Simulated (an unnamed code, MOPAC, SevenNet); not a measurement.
**Lattice parameter a of zinc-blende AgI (metastable phase): levels of theory against measurement**

Reference value: 6.499 Å (measured, temperature not stated, no zero-point or thermal correction; as tabulated in Jana et al. (2018), arXiv:1803.03840).

```
level (code)                             value (Å)  difference (%)
---------------------------------------  ---------  --------------
PM7 semi-empirical Hartree-Fock (MOPAC)      6.482           -0.26
SevenNet-0                                   6.649           +2.31
LDA (unnamed code)                                 6.348           -2.32
BLYP (unnamed code)                                6.817           +4.89
PBE (unnamed code)                                 6.628           +1.98
PBEsol (unnamed code)                              6.450           -0.75
rVV10 (unnamed code)                               6.607           +1.66
B3LYP (VWN-RPA form) (unnamed code)                6.765           +4.09
HSE06 (unnamed code)                               6.618           +1.83
PBE0 (unnamed code)                                6.613           +1.75
Hartree–Fock (unnamed code)                        7.120           +9.56
```

The reference's temperature isn't stated, so close values are not ranked against it. Off by more than 1.25 %, or 1.75 % on the side where a correction would as a rule narrow the miss (bounds picked here): Hartree–Fock (+9.56 %), BLYP (+4.89 %), B3LYP (VWN-RPA form) (+4.09 %), LDA (-2.32 %), SevenNet-0 (+2.31 %), PBE (+1.98 %), HSE06 (+1.83 %), PBE0 (+1.75 %), rVV10 (+1.66 %).

The measured value isn't corrected to a static lattice, so vibrations enter the comparison. A static lattice is as a rule a little smaller than the measured one.  PM7 semi-empirical Hartree-Fock (MOPAC): the method was fitted mainly to molecules. PM7 semi-empirical Hartree-Fock (MOPAC): the run uses a supercell at the zone centre in place of a k mesh. BLYP, B3LYP (VWN-RPA form), Hartree–Fock: the cell's volume is over a tenth larger than the measured one, in the same zinc-blende structure. Cutoffs and k meshes differ between the levels. The unnamed code's density-functional and Hartree–Fock values are scalar-relativistic unless marked +SOC, with PAW data made under PBE.

Machine-learned potentials (SevenNet-0) are trained on DFT data: a solid inside that data is no test of them.

Differences are worked out from the printed values.

The unnamed code is a program for electronic structure.
